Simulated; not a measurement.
SnTe (rock salt): measured values beside static-lattice DFT from the program (plane waves, PAW), each functional on its own relaxed cell.

Basis and source of the measured values:
- a, V: room temperature; as given in Ayanesh Maiti, Ankita Singh, Kartik K. Iyer et al., Applied Physics Letters (2022), arXiv:2109.01420
- B₀, K_Hill, G_Hill: temperature not stated; as given in Cormac Toher, Corey Oses, Jose J. Plata et al., Physical Review Materials (2017), arXiv:1611.05714
- gap: bulk gap, ARPES or transport; rounded; 0 K or low temperature; 4 K; as given in Yoichi Ando, Journal of the Physical Society of Japan (2013), arXiv:1304.5693
- C11, C12, C44: temperature not stated; as given in arXiv:1811.08464
- ΔH_f: room temperature; 298 K; as given in Amanda Wang, Ryan Kingsbury, Matthew McDermott et al., Scientific Reports (2021), doi:10.1038/s41598-021-94550-5

```csv
quantity,measured,PBE,r²SCAN
a (Å),___,6.410,6.376
V (Å³/atom),___,32.91,32.40
B₀ (GPa),___,40.2,43.8
gap (eV),___,0.05,0.14
K_Hill (GPa),___,–,44.5
G_Hill (GPa),___,–,30.5
C11 (GPa),___,–,126
C12 (GPa),___,–,3.7
C44 (GPa),___,–,18.4
ΔH_f (eV/atom),___,-0.29,-0.26
```

Question: Some entries are withheld; supply them.

Answer: 
- a (Å), measured: 6.316
- V (Å³/atom), measured: 31.50
- B₀ (GPa), measured: 37.8
- gap (eV), measured: 0.30
- K_Hill (GPa), measured: 37.8
- G_Hill (GPa), measured: 20.8
- C11 (GPa), measured: 109
- C12 (GPa), measured: 2.1
- C44 (GPa), measured: 9.7
- ΔH_f (eV/atom), measured: -0.31

Where the basis is not the static lattice, differences also hold thermal and zero-point effects, which the calculations leave out.

Unstable at this level: SnTe, rock salt with r²SCAN. All cells were relaxed under the symmetry of their starts (and spin orders); stability against distortions was not tested throughout. Spin–orbit coupling is left out wherever it is not named.

Potentials: the earlier of the program's two PAW sets. The files were generated under PBE; for other functionals the program regenerates the frozen cores, and for LDA and PBEsol the local potential too.

The program is a plane-wave DFT code.

Formation energies count from the lowest solids of the elements computed at the same level, not from gases.
